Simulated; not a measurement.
**C5H8: single points with varied inputs**

Aim: run C5H8 under a spread of inputs, and see what each costs and gives.

Computed with an electronic-structure code, Gaussian basis. Level: the settings change from run to run.

## Step 1: The molecule

The structure was relaxed beforehand with PBE0-D4 in a triple-zeta def2 set.

SMILES `C#CCCC`, 13 atoms, charge 0, spin multiplicity 1.

Atoms are counted from 1 here; the program's logs count them from 0.

Bond lengths: C1–C2 1.201 Å, C1–H6 1.064 Å, C2–C3 1.452 Å, C3–C4 1.529 Å, C3–H7 1.096 Å, C3–H8 1.096 Å, C4–C5 1.517 Å, C4–H9 1.094 Å, C4–H10 1.094 Å, C5–H11 1.092 Å, C5–H12 1.094 Å, C5–H13 1.094 Å. Angles: C2–C1–H6 179.7°, C1–C2–C3 178.7°, C2–C3–C4 113.2°, C2–C3–H7 109.1°, C2–C3–H8 109.1°, C4–C3–H7 109.6°, C4–C3–H8 109.6°, H7–C3–H8 106.1°, C3–C4–C5 112.0°, C3–C4–H9 108.8°, C3–C4–H10 108.8°, C5–C4–H9 110.3°, C5–C4–H10 110.3°, H9–C4–H10 106.3°, C4–C5–H11 111.2°, C4–C5–H12 111.2°, C4–C5–H13 111.2°, H11–C5–H12 107.7° and more.

## Step 2: r2SCAN50/ANO-RCC-VTZP

Options: multiplicity 3.

Input file in.yaml:

```yaml
crystal:
  periodic: [false, false, false]
  atoms:
    - {symbol: C, position_ang: [-1.817377, 2.126106, 1.130036]}
    - {symbol: C, position_ang: [-0.977637, 1.282081, 0.975131]}
    - {symbol: C, position_ang: [0.028679, 0.258037, 0.756440]}
    - {symbol: C, position_ang: [0.032203, -0.286278, -0.672324]}
    - {symbol: C, position_ang: [1.092409, -1.353525, -0.871558]}
    - {symbol: H, position_ang: [-2.559769, 2.874698, 1.273343]}
    - {symbol: H, position_ang: [-0.137479, -0.564136, 1.462051]}
    - {symbol: H, position_ang: [1.016298, 0.669366, 0.994937]}
    - {symbol: H, position_ang: [0.193778, 0.543635, -1.366068]}
    - {symbol: H, position_ang: [-0.959072, -0.688686, -0.899451]}
    - {symbol: H, position_ang: [1.084185, -1.733233, -1.895241]}
    - {symbol: H, position_ang: [2.093081, -0.960283, -0.671336]}
    - {symbol: H, position_ang: [0.931001, -2.202482, -0.201261]}
basis:
  gaussian: {orbitals: ANO-RCC-VTZP}
magnetization: {spin_polarized: true, initial_magnetization: 2}
hamiltonian: {xc: {name: r2SCAN50}}
```

Launch:

```
$ dft run in.yaml --threads 4 --pin off --events-out ev --progress --plain --max-ram 10444MiB
```

What it wrote:

```text
Functional definition: r2SCAN50
  name "r2SCAN50"
  cite "Bursch, Neugebauer, Ehlert & Grimme, J. Chem. Phys. 156, 134105 (2022) doi:10.1063/5.0086040"
  cite "Furness, Kaplan, Ning, Perdew & Sun, J. Phys. Chem. Lett. 11, 8208 (2020) doi:10.1021/acs.jpclett.0c02405"
  cite "Furness, Kaplan, Ning, Perdew & Sun, J. Phys. Chem. Lett. 11, 9248 (2020) doi:10.1021/acs.jpclett.0c03077"
  parent r2scan
  parameter a = 0.5
  parameter k0 = 0.174
  parameter k1 = 0.065
  parameter a1 = 4.9479
  exchange = (1 - a)*r2scan_x(k0 = k0, k1 = k1, a1 = a1) + a*exact_x
  correlation = r2scan_c
1739 factors; their error is unknown
mean field evaluation 1: about -5300.9221 eV, gradient 3.6e1 eV
mean field evaluation 2: about -5303.6905 eV, gradient 2.7e1 eV
mean field evaluation 4: about -5307.5009 eV, gradient 1.6e0 eV
mean field evaluation 8: about -5307.5351 eV, gradient 1.2e-1 eV
mean field evaluation 16: about -5307.5188 eV, gradient 6.5e-3 eV
mean field evaluation 32: about -5308.3010 eV, gradient 1.0e-1 eV
mean field evaluation 64: about -5308.2985 eV, gradient 1.2e0 eV
mean field -5308.30169523 eV, -195.0764892036 hartree, gradient 6.5e-6 eV, S^2 2.014029; 2 other end points of the search recorded, 0 dependent functions left out
reference -5308.30171462 eV, -195.0764899160 hartree; 20, 18 occupied and 242, 244 virtual orbitals, 1739 factors
Total energy: -5308.30171462 eV, -195.0764899160 hartree
Relativity: scalar
```

It took 38 s on 4 threads of AMD EPYC 9R45, shared host; peak memory 1.6 GiB.

⟨S²⟩ 2.014.

## Step 3: RPA/6-31G

Options: charge +1, multiplicity 2.

Changes to in.yaml since step 2:

```diff
@@ -17,4 +17,6 @@
 basis:
-  gaussian: {orbitals: ANO-RCC-VTZP}
-magnetization: {spin_polarized: true, initial_magnetization: 2}
-hamiltonian: {xc: {name: r2SCAN50}}
+  gaussian: {orbitals: 6-31G}
+total_charge: 1
+magnetization: {spin_polarized: true, initial_magnetization: 1}
+hamiltonian: {xc: {name: PBE0}}
+correlation: {method: rpa}
```

Launched as before.

What it wrote (excerpt; [...] marks lines left out):

```text
Functional definition: PBE0
  name "PBE0"
  cite "Adamo & Barone, J. Chem. Phys. 110, 6158 (1999) doi:10.1063/1.478522"
  cite "Perdew, Burke & Ernzerhof, Phys. Rev. Lett. 77, 3865 (1996) doi:10.1103/PhysRevLett.77.3865"
  parent pbe
[...]
891 factors; integrals over basis functions are off by at most 1.8e-4 eV
[...]
mean field -5295.96760992 eV, -194.6232199287 hartree, gradient 2.7e-6 eV, S^2 0.752693; 6 other end points of the search recorded, 0 dependent functions left out
5 core orbitals not correlated: weight in the atoms' cores, before any rotation towards them, 1.000 or more for the frozen orbitals, at most 0.000 for the correlated occupied ones
reference -5265.53732850 eV, -193.5049277129 hartree; 14, 13 occupied and 42, 43 virtual orbitals, 891 factors
Total energy: -5282.98656942 eV, -194.1461754894 hartree
```

Wall time 2.5 s (4 threads of AMD EPYC 9R45, shared host).

⟨S²⟩ 0.753.

## Step 4: r2SCAN/cc-pVTZ-DK

Options: rVV10 dispersion, relativity set to none.

Changes to in.yaml since step 3:

```diff
@@ -17,6 +17,4 @@
 basis:
-  gaussian: {orbitals: 6-31G}
-total_charge: 1
-magnetization: {spin_polarized: true, initial_magnetization: 1}
-hamiltonian: {xc: {name: PBE0}}
-correlation: {method: rpa}
+  gaussian: {orbitals: cc-pVTZ-DK}
+hamiltonian: {xc: {name: r2SCAN}, dispersion: rvv10, pseudopotentials: {relativity: none}}
+output: {forces: true}
```

Same command.

What it wrote (excerpt; [...] marks lines left out):

```text
Functional definition: r2SCAN+rVV10
  name "r2SCAN+rVV10"
  cite "Furness, Kaplan, Ning, Perdew & Sun, J. Phys. Chem. Lett. 11, 8208 (2020) doi:10.1021/acs.jpclett.0c02405"
  cite "Furness, Kaplan, Ning, Perdew & Sun, J. Phys. Chem. Lett. 11, 9248 (2020) doi:10.1021/acs.jpclett.0c03077"
  cite "Vydrov & Van Voorhis, J. Chem. Phys. 133, 244103 (2010) doi:10.1063/1.3521275"
  cite "Sabatini, Gorni & de Gironcoli, Phys. Rev. B 87, 041108(R) (2013) doi:10.1103/PhysRevB.87.041108"
  cite "Ning et al., Phys. Rev. B 106, 075422 (2022) doi:10.1103/PhysRevB.106.075422"
  parent "r2scan"
[...]
1305 factors; their error is unknown
[...]
mean field -5310.62616954 eV, -195.1619120588 hartree, gradient 4.6e-5 eV, S^2 0.000000; 0 other end points of the search recorded, 0 dependent functions left out
[...]
reference -5310.62618157 eV, -195.1619125012 hartree; 19, 19 occupied and 243, 243 virtual orbitals, 1305 factors
[...]
WARN: the results are in doubt because the basis set is contracted for relativity, which is off
[...]
Atom 3 at     0.032203    -0.286278    -0.672324 Å, force    -0.087018     0.025393    -0.147838 eV/Å
Atom 4 at     1.092409    -1.353525    -0.871558 Å, force     0.098646    -0.099705    -0.019104 eV/Å
Atom 5 at    -2.559769     2.874698     1.273343 Å, force     0.057428    -0.057638    -0.010433 eV/Å
Atom 6 at    -0.137479    -0.564136     1.462051 Å, force     0.008926    -0.020141     0.003595 eV/Å
Atom 7 at     1.016298     0.669366     0.994937 Å, force     0.021026    -0.007015    -0.001226 eV/Å
Atom 8 at     0.193778     0.543635    -1.366068 Å, force    -0.002567     0.004783     0.004237 eV/Å
Atom 9 at    -0.959072    -0.688686    -0.899451 Å, force    -0.003209     0.003964     0.004528 eV/Å
Atom 10 at     1.084185    -1.733233    -1.895241 Å, force     0.001120     0.005163     0.016296 eV/Å
Atom 11 at     2.093081    -0.960283    -0.671336 Å, force    -0.012768    -0.001492     0.001595 eV/Å
Atom 12 at     0.931001    -2.202482    -0.201261 Å, force     0.000249     0.012591    -0.003611 eV/Å
Dipole moment:     0.117013    -0.136465    -0.071333 e Å
In doubt: the basis set is contracted for relativity, which is off
```

It took 2.1 s on 4 threads of AMD EPYC 9R45, shared host.

Largest force 0.373 eV/Å, dipole 0.93 D. The log holds a warning on this run.

## Step 5: BCCD(T)/def2-SVPD

This run has a point charge of 2.00 e beside it, high accuracy, the search for lower states set to full.

Changes to in.yaml since step 4:

```diff
@@ -17,4 +17,6 @@
 basis:
-  gaussian: {orbitals: cc-pVTZ-DK}
-hamiltonian: {xc: {name: r2SCAN}, dispersion: rvv10, pseudopotentials: {relativity: none}}
-output: {forces: true}
+  gaussian: {orbitals: def2-SVPD, point_charges: [{charge: 2.00, position_ang: [5.431, -0.439, 0.680]}]}
+hamiltonian: {xc: {name: HF}}
+correlation: {method: bccd_t}
+accuracy: high
+scf: {lower_state_search: full}
```

Launched as before.

What it wrote (excerpt; [...] marks lines left out):

```text
Functional definition: HF
  name "HF"
  cite "Fock, Z. Phys. 61, 126 (1930) doi:10.1007/BF01340294"
  parent pbe
[...]
3283 factors; integrals over basis functions are off by at most 3.1e-9 eV
[...]
mean field -5273.78070738 eV, -193.8078662994 hartree, gradient 1.2e-8 eV, S^2 0.000000; 0 other end points of the search recorded, 0 dependent functions left out
5 core orbitals not correlated: weight in the atoms' cores, before any rotation towards them, 1.000 or more for the frozen orbitals, at most 0.000 for the correlated occupied ones
reference -5273.78070738 eV, -193.8078662994 hartree; 14, 14 occupied and 145, 145 virtual orbitals, 3283 factors
second order -19.38258526 eV of doubles, -0.00000000 eV of singles
cycle   1  -20.13246164 eV  change   -7.5e-1 eV  update   9.8e-2
[...]
cycle  23  -20.75937946 eV  change    1.2e-9 eV  update   1.2e-9
perturbative correction -0.83408376 eV, -0.0306520127 hartree
Total energy: -5295.37417060 eV, -194.6014114360 hartree
```

Wall time 31 s (4 threads of AMD EPYC 9R45, shared host); peak memory 4.9 GiB.

## Step 6: B97/def2-mTZVPP

This run has high accuracy.

Changes to in.yaml since step 5:

```diff
@@ -17,6 +17,4 @@
 basis:
-  gaussian: {orbitals: def2-SVPD, point_charges: [{charge: 2.00, position_ang: [5.431, -0.439, 0.680]}]}
-hamiltonian: {xc: {name: HF}}
-correlation: {method: bccd_t}
+  gaussian: {orbitals: def2-mTZVPP}
+hamiltonian: {xc: {name: B97}}
 accuracy: high
-scf: {lower_state_search: full}
```

Launched as before.

What it wrote (excerpt; [...] marks lines left out):

```text
Functional definition: B97
  name "B97"
  cite "Becke, J. Chem. Phys. 107, 8554 (1997) doi:10.1063/1.475007"
[...]
      + integral(e_c_pw_opposite_spin*poly(b97_u_opposite, cos0, cos1, cos2))
3041 factors; integrals over basis functions are off by at most 2.6e-8 eV
[...]
mean field -5313.68826763 eV, -195.2744420881 hartree, gradient 3.9e-8 eV, S^2 0.000000; 0 other end points of the search recorded, 0 dependent functions left out
reference -5313.68826990 eV, -195.2744421716 hartree; 19, 19 occupied and 116, 116 virtual orbitals, 3041 factors
Total energy: -5313.68826990 eV, -195.2744421716 hartree
```

Wall time 4.1 s (4 threads of AMD EPYC 9R45, shared host); peak memory 0.81 GiB.

## Step 7: SPW92/def2-SVPD

This run has unrestricted orbitals.

Changes to in.yaml since step 6:

```diff
@@ -17,4 +17,4 @@
 basis:
-  gaussian: {orbitals: def2-mTZVPP}
-hamiltonian: {xc: {name: B97}}
-accuracy: high
+  gaussian: {orbitals: def2-SVPD}
+magnetization: {spin_polarized: true, initial_magnetization: 0}
+hamiltonian: {xc: {name: SPW92}}
```

Launched as before.

What it wrote:

```text
Functional definition: SPW92
  name "SPW92"
  cite "Dirac, Proc. Camb. Phil. Soc. 26, 376 (1930) doi:10.1017/S0305004100016108"
  cite "Slater, Phys. Rev. 81, 385 (1951) doi:10.1103/PhysRev.81.385"
  cite "Perdew & Wang, Phys. Rev. B 45, 13244 (1992) doi:10.1103/PhysRevB.45.13244"
  exchange = slater_x
  correlation = pw_c
1357 factors; their error is unknown
mean field evaluation 1: about -5245.4566 eV, gradient 5.2e1 eV
mean field evaluation 2: about -5226.6222 eV, gradient 7.8e1 eV
mean field evaluation 4: about -5258.8823 eV, gradient 1.3e1 eV
mean field evaluation 8: about -5259.6755 eV, gradient 2.0e-1 eV
mean field evaluation 16: about -5259.6756 eV, gradient 3.8e-5 eV
mean field -5259.67564285 eV, -193.2895147387 hartree, gradient 3.8e-5 eV, S^2 0.000000; 0 other end points of the search recorded, 0 dependent functions left out
reference -5259.67568510 eV, -193.2895162912 hartree; 19, 19 occupied and 145, 145 virtual orbitals, 1357 factors
Total energy: -5259.67568510 eV, -193.2895162912 hartree
```

Wall time 0.5 s (4 threads of AMD EPYC 9R45, shared host).

⟨S²⟩ 0.000.

## Step 8: HSE06/6-31G*

This run has atoms shaken by 0.08 Å.

Input file in.yaml:

```yaml
crystal:
  periodic: [false, false, false]
  atoms:
    - {symbol: C, position_ang: [-1.774276, 2.131365, 1.095999]}
    - {symbol: C, position_ang: [-0.898045, 1.365734, 1.040012]}
    - {symbol: C, position_ang: [0.182927, 0.182848, 0.662738]}
    - {symbol: C, position_ang: [0.019436, -0.264322, -0.757243]}
    - {symbol: C, position_ang: [1.147935, -1.303606, -0.763306]}
    - {symbol: H, position_ang: [-2.592922, 2.882128, 1.209772]}
    - {symbol: H, position_ang: [-0.152714, -0.550248, 1.378162]}
    - {symbol: H, position_ang: [1.110343, 0.683029, 1.006755]}
    - {symbol: H, position_ang: [0.315842, 0.590386, -1.510753]}
    - {symbol: H, position_ang: [-1.018296, -0.697776, -0.862805]}
    - {symbol: H, position_ang: [1.133802, -1.547562, -1.819813]}
    - {symbol: H, position_ang: [1.910215, -1.095452, -0.578682]}
    - {symbol: H, position_ang: [0.916857, -2.126399, -0.296310]}
basis:
  gaussian: {orbitals: "6-31G*"}
hamiltonian: {xc: {name: HSE06}}
output: {forces: true}
```

The command is unchanged.

What it wrote (excerpt; [...] marks lines left out):

```text
Functional definition: HSE06
  name "HSE06"
  cite "Heyd, Scuseria & Ernzerhof, J. Chem. Phys. 118, 8207 (2003) doi:10.1063/1.1564060"
  cite "Krukau, Vydrov, Izmaylov & Scuseria, J. Chem. Phys. 125, 224106 (2006) doi:10.1063/1.2404663"
  cite "Heyd & Scuseria, J. Chem. Phys. 120, 7274 (2004) doi:10.1063/1.1668634"
  cite "Ernzerhof & Perdew, J. Chem. Phys. 109, 3313 (1998) doi:10.1063/1.476928"
  cite "Perdew, Burke & Ernzerhof, Phys. Rev. Lett. 77, 3865 (1996) doi:10.1103/PhysRevLett.77.3865"
  parent pbe
[...]
  # The whole range is PBE's own exchange, as in plane waves. The composition of these papers is wPBEh.
[...]
978 factors; integrals over basis functions are off by at most 8.2e-4 eV
124 factors; integrals over basis functions are off by at most 2.4e-7 eV
[...]
Atom 3 at     0.019436    -0.264322    -0.757243 Å, force     1.776212     1.014483     0.585157 eV/Å
Atom 4 at     1.147935    -1.303606    -0.763306 Å, force   -21.003527    -2.798261   -10.334503 eV/Å
Atom 5 at    -2.592922     2.882128     1.209772 Å, force     1.317774    -1.175529    -0.159728 eV/Å
Atom 6 at    -0.152714    -0.550248     1.378162 Å, force     0.463736    -0.865497     0.225636 eV/Å
Atom 7 at     1.110343     0.683029     1.006755 Å, force     0.073161    -0.885294    -0.659470 eV/Å
Atom 8 at     0.315842     0.590386    -1.510753 Å, force    -1.146509    -1.602164     1.367119 eV/Å
Atom 9 at    -1.018296    -0.697776    -0.862805 Å, force     1.232977     0.531683    -0.461625 eV/Å
Atom 10 at     1.133802    -1.547562    -1.819813 Å, force     0.651841    -0.858271    -0.489082 eV/Å
Atom 11 at     1.910215    -1.095452    -0.578682 Å, force    21.551924     7.064968     5.596082 eV/Å
Atom 12 at     0.916857    -2.126399    -0.296310 Å, force    -1.641837    -4.751599     2.928371 eV/Å
Dipole moment:     0.129434    -0.198793    -0.102772 e Å
```

It took 0.65 s on 4 threads of AMD EPYC 9R45, shared host.

Largest force 23.575 eV/Å, dipole 1.24 D.

## Step 9: B3LYP5/def2-TZVP

This run has density fitting with cc-pVTZ-jkfit.

Input file in.yaml:

```yaml
crystal:
  periodic: [false, false, false]
  atoms:
    - {symbol: C, position_ang: [-1.817377, 2.126106, 1.130036]}
    - {symbol: C, position_ang: [-0.977637, 1.282081, 0.975131]}
    - {symbol: C, position_ang: [0.028679, 0.258037, 0.756440]}
    - {symbol: C, position_ang: [0.032203, -0.286278, -0.672324]}
    - {symbol: C, position_ang: [1.092409, -1.353525, -0.871558]}
    - {symbol: H, position_ang: [-2.559769, 2.874698, 1.273343]}
    - {symbol: H, position_ang: [-0.137479, -0.564136, 1.462051]}
    - {symbol: H, position_ang: [1.016298, 0.669366, 0.994937]}
    - {symbol: H, position_ang: [0.193778, 0.543635, -1.366068]}
    - {symbol: H, position_ang: [-0.959072, -0.688686, -0.899451]}
    - {symbol: H, position_ang: [1.084185, -1.733233, -1.895241]}
    - {symbol: H, position_ang: [2.093081, -0.960283, -0.671336]}
    - {symbol: H, position_ang: [0.931001, -2.202482, -0.201261]}
basis:
  gaussian: {orbitals: def2-TZVP, fitting: {mean_field: cc-pVTZ-jkfit}}
hamiltonian: {xc: {name: B3LYP5}}
output: {forces: true}
```

Launched as before.

What it wrote (excerpt; [...] marks lines left out):

```text
Functional definition: B3LYP5
  name "B3LYP5"
  cite "Stephens, Devlin, Chabalowski & Frisch, J. Phys. Chem. 98, 11623 (1994) doi:10.1021/j100096a001"
  cite "Becke, Phys. Rev. A 38, 3098 (1988) doi:10.1103/PhysRevA.38.3098"
  cite "Lee, Yang & Parr, Phys. Rev. B 37, 785 (1988) doi:10.1103/PhysRevB.37.785"
  cite "Vosko, Wilk & Nusair, Can. J. Phys. 58, 1200 (1980) doi:10.1139/p80-159"
[...]
635 factors; integrals over basis functions are off by at most 3.7e-1 eV
[...]
mean field -5312.27611449 eV, -195.2225464176 hartree, gradient 5.0e-5 eV, S^2 0.000000; 0 other end points of the search recorded, 0 dependent functions left out
[...]
reference -5312.27640610 eV, -195.2225571338 hartree; 19, 19 occupied and 184, 184 virtual orbitals, 635 factors
Total energy: -5312.27640610 eV, -195.2225571338 hartree
[...]
Atom 3 at     0.032203    -0.286278    -0.672324 Å, force    -0.122305     0.049946    -0.170181 eV/Å
Atom 4 at     1.092409    -1.353525    -0.871558 Å, force     0.152457    -0.167023    -0.063951 eV/Å
Atom 5 at    -2.559769     2.874698     1.273343 Å, force     0.044906    -0.045379    -0.008980 eV/Å
Atom 6 at    -0.137479    -0.564136     1.462051 Å, force     0.011840     0.006046    -0.005411 eV/Å
Atom 7 at     1.016298     0.669366     0.994937 Å, force    -0.006019    -0.012853     0.001897 eV/Å
Atom 8 at     0.193778     0.543635    -1.366068 Å, force    -0.001805    -0.017229    -0.000305 eV/Å
Atom 9 at    -0.959072    -0.688686    -0.899451 Å, force     0.015703     0.001351    -0.007360 eV/Å
Atom 10 at     1.084185    -1.733233    -1.895241 Å, force     0.009225    -0.005846     0.007239 eV/Å
Atom 11 at     2.093081    -0.960283    -0.671336 Å, force    -0.001871    -0.013798    -0.008335 eV/Å
Atom 12 at     0.931001    -2.202482    -0.201261 Å, force     0.009615    -0.001349    -0.012923 eV/Å
Dipole moment:     0.111258    -0.129460    -0.067048 e Å
```

It took 0.8 s on 4 threads of AMD EPYC 9R45, shared host.

Largest force 0.235 eV/Å, dipole 0.88 D.

## Step 10: All runs side by side

```
                level  charge  multiplicity               geometry  functions  energy (eV)    time
r2SCAN50/ANO-RCC-VTZP       0             3                relaxed        262    -5308.302    38 s
            RPA/6-31G       1             2                relaxed         61    -5282.987   2.5 s
    r2SCAN/cc-pVTZ-DK       0             1                relaxed        262    -5310.626   2.1 s
    BCCD(T)/def2-SVPD       0             1  relaxed, point charge        164    -5295.374    31 s
      B97/def2-mTZVPP       0             1                relaxed        135    -5313.688   4.1 s
      SPW92/def2-SVPD       0             1                relaxed        164    -5259.676   0.5 s
         HSE06/6-31G*       0             1                 shaken         91    -5302.451  0.65 s
     B3LYP5/def2-TZVP       0             1                relaxed        203    -5312.276   0.8 s
```

## Step 11: Results

| quantity | value |
| --- | --- |
| runs | 8 |
| quickest | SPW92/def2-SVPD, 0.5 s |
| slowest | r2SCAN50/ANO-RCC-VTZP, 38 s |
| spread of total energies, same state and geometry | 54.0 eV |

What this shows: r2SCAN50/ANO-RCC-VTZP took 76 times as long as SPW92/def2-SVPD. The jobs differ in tasks and options as well as level. Total energies at one charge and spin differ by 54 eV between levels, so only differences within one level mean anything. At the PBE0-D4/def2-TZVP geometry and in the same state, the sound runs without point charges leave forces up to 0.24 eV/Å (B3LYP5/def2-TZVP), against 23.6 eV/Å where the atoms were moved.
